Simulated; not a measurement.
Chalcopyrite CuGaS₂, treated with rVV10 (PAW).

Settings: plane-wave cutoff 520 eV, 10×10×10 k mesh, Fermi–Dirac smearing 0.01 eV, no spin polarisation, scalar-relativistic PAW data made under PBE.

Shape and atoms are relaxed at each volume.

The direct gap at Γ against volume; x = 100 ln(V/19.406 Å³). One gap is withheld.

```csv
V (Å³/atom),x,gap (eV)
18.630,-4.08,0.669
19.018,-2.02,0.564
19.406,0.00,0.464
19.794,1.98,0.369
20.182,3.92,?
```

Question: Fit a straight line to the rows shown, give the volume deformation potential and predict the withheld gap.

Answer: Means of the 4 rows: x̄ = -1.030, ȳ = 0.5165 eV. Σ(x − x̄)(y − ȳ) = -1.0102 and Σ(x − x̄)² = 20.404, so the slope is -0.0495 eV per unit of x, and dE_g/d ln V = -5.0 eV. At x = 3.92: 0.5165 + (-0.0495) × (3.92 − (-1.030)) = 0.271 eV. The run gives 0.279 eV, 0.008 eV above the line, as the curve bends the same way over all rows.

Measured, for comparison: band gap 2.5 eV (temperature not stated, not corrected to a static lattice, direct or pseudo-direct at Γ; as tabulated in Ghosh et al. (2024), arXiv:2401.16805).

Spin–orbit coupling is not included.
